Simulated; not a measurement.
Results of r²SCAN+rVV10 (PAW) for cuprite Ag₂O.

Numerical settings: plane-wave cutoff 560 eV, 8×8×8 k mesh, Fermi–Dirac smearing 0.01 eV, no spin polarisation, scalar-relativistic PAW data made under PBE.

The direct gap at Γ against volume; x = 100 ln(V/17.622 Å³). One gap is withheld.

| V (Å³/atom) | x | gap (eV) |
|---|---|---|
| 16.565 | -6.19 | ? |
| 16.917 | -4.08 | 0.312 |
| 17.270 | -2.02 | 0.277 |
| 17.622 | 0.00 | 0.245 |
| 17.974 | 1.98 | 0.215 |
| 18.327 | 3.92 | 0.188 |
| 18.679 | 5.83 | 0.163 |

**Question.** Fit a straight line to the rows shown, give the volume deformation potential and predict the withheld gap.

**Answer.** Means of the 6 rows: x̄ = 0.938, ȳ = 0.2333 eV. Σ(x − x̄)(y − ȳ) = -1.0332 and Σ(x − x̄)² = 68.720, so the slope is -0.0150 eV per unit of x, and dE_g/d ln V = -1.5 eV. At x = -6.19: 0.2333 + (-0.0150) × (-6.19 − (0.938)) = 0.340 eV. The run gives 0.350 eV, 0.010 eV above the line, as the curve bends the same way over all rows.

Measured, for comparison: band gap 1.2 eV (temperature not stated, not corrected to a static lattice, photoconductivity; as tabulated in He and Franchini (2017), arXiv:1706.08159).

Spin–orbit coupling is not included.
